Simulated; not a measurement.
Chalcopyrite CdSnP2, treated with r²SCAN-D4 (PAW).

Settings: plane-wave cutoff 560 eV, 8×8×8 k mesh, Fermi–Dirac smearing 0.01 eV, scalar-relativistic PAW data made under PBE.

Shape and atoms are relaxed at each volume.

The direct gap at Γ against volume; x = 100 ln(V/25.243 Å³). One gap is withheld.

| V (Å³/atom) | x | gap (eV) |
|---|---|---|
| 24.233 | -4.08 | ? |
| 24.738 | -2.02 | 0.934 |
| 25.243 | 0.00 | 0.835 |
| 25.748 | 1.98 | 0.738 |
| 26.253 | 3.92 | 0.644 |

### Question
Fit a straight line to the rows shown, give the volume deformation potential and predict the withheld gap.

### Answer
Means of the 4 rows: x̄ = 0.970, ȳ = 0.7878 eV. Σ(x − x̄)(y − ȳ) = -0.9574 and Σ(x − x̄)² = 19.604, so the slope is -0.0488 eV per unit of x, and dE_g/d ln V = -4.9 eV. At x = -4.08: 0.7878 + (-0.0488) × (-4.08 − (0.970)) = 1.034 eV. The run gives 1.035 eV, 0.001 eV above the line.

Measured, for comparison: band gap 1.17 eV (temperature not stated, not corrected to a static lattice, direct or pseudo-direct at Γ; as tabulated in Ghosh et al. (2024), arXiv:2401.16805).

Spin–orbit coupling is not included.

Note: the relaxation could not lower the start's symmetry, so the cell can be a saddle point above a distorted one; the bulk modulus comes from volumes at which shape and atoms were relaxed.
